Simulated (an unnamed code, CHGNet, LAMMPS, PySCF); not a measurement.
## Cohesive energy of zinc-blende GaAs: levels of theory against measurement

Reference value: 3.34 eV/atom (measured, static lattice: zero-point vibration energy added, our sources range from 3.34 to 3.39; as tabulated in Mejia-Rodriguez and Trickey (2018), arXiv:1807.09216).

```json
[
 {"level (code)": "BOP GaAs.bop.table (LAMMPS)", "value (eV/atom)": "3.37", "cell (Å³/atom)": "22.71", "error (eV/atom)": "+0.03"},
 {"level (code)": "CHGNet-r²SCAN", "value (eV/atom)": "3.74", "cell (Å³/atom)": "22.75", "error (eV/atom)": "+0.40"},
 {"level (code)": "LDA (unnamed code)", "value (eV/atom)": "4.04", "cell (Å³/atom)": "21.99", "error (eV/atom)": "+0.70"},
 {"level (code)": "PBE (unnamed code)", "value (eV/atom)": "3.15", "cell (Å³/atom)": "23.71", "error (eV/atom)": "-0.19"},
 {"level (code)": "PBEsol-D3(BJ) (unnamed code)", "value (eV/atom)": "3.86", "cell (Å³/atom)": "21.99", "error (eV/atom)": "+0.52"},
 {"level (code)": "r²SCAN-D4 (unnamed code)", "value (eV/atom)": "3.45", "cell (Å³/atom)": "22.47", "error (eV/atom)": "+0.11"},
 {"level (code)": "Hartree–Fock (PySCF)", "value (eV/atom)": "1.75 ± 0.1", "cell (Å³/atom)": "23.68", "error (eV/atom)": "-1.59"},
 {"level (code)": "MP2 (PySCF)", "value (eV/atom)": "3.61 ± 0.2", "cell (Å³/atom)": "23.12", "error (eV/atom)": "+0.27"},
 {"level (code)": "CCSD(T) (PySCF)", "value (eV/atom)": "3.40 ± 0.2", "cell (Å³/atom)": "23.53", "error (eV/atom)": "+0.06"}
]
```

Leaving aside CHGNet-r²SCAN (doubt noted below): Once the reference is moved by up to 0.05 eV/atom (a margin picked here for doubts on the reference and the settings) and values within 0.03 eV/atom count as equal, the nearest can be BOP GaAs.bop.table (+0.03 eV/atom) or CCSD(T) (+0.06 eV/atom). This takes the computed values without their bars: at ± 0.2 eV/atom, CCSD(T) may lie further off than r²SCAN-D4, and MP2 may be among the nearest. Of all these levels, Hartree–Fock (-1.59 eV/atom) misses by most.

Free atoms are spin-polarised, in the lowest state found; at levels without +SOC their spin–orbit coupling is left out.  A ± on a computed value is a rough bar: the spread of its extrapolation, a floor set from checks against published values, or a statistical error. CHGNet-r²SCAN: free atoms can lie outside what these potentials were trained on. Each level is taken at its own relaxed cell. Cutoffs differ between the levels. The unnamed code's density-functional and Hartree–Fock values are scalar-relativistic unless marked +SOC, with PAW data made under PBE.

Empirical potentials (BOP GaAs.bop.table) are fitted to chosen data: where that held the value shown, agreement is built in, and what lay outside the fit can be far off. Machine-learned potentials (CHGNet-r²SCAN) are trained on DFT data: a solid inside that data is no test of them.

Differences are worked out from the printed values.

The unnamed code is an electronic-structure program.
